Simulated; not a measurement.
In DFT-r²SCAN with PAW potentials, Ba in the bcc (W type) structure (Im-3m) relaxes to a = 5.071 Å.

Electronic character: metallic (no gap).

Measured, for comparison: a (Å) 4.995 [static lattice; 0 K; as given in Gábor I. Csonka, John P. Perdew, Adrienn Ruzsinszky et al., Physical Review B (2009), arXiv:0903.4037] against 5.071. The calculation is for a static lattice.

The r²SCAN relaxation kept the symmetry of its start. Scalar-relativistic: spin–orbit coupling is off unless named, which matters more the heavier the elements.

Potentials: the earlier of the program's two PAW sets. The files were generated under PBE; for other functionals the program regenerates the frozen cores, and for LDA and PBEsol the local potential too.
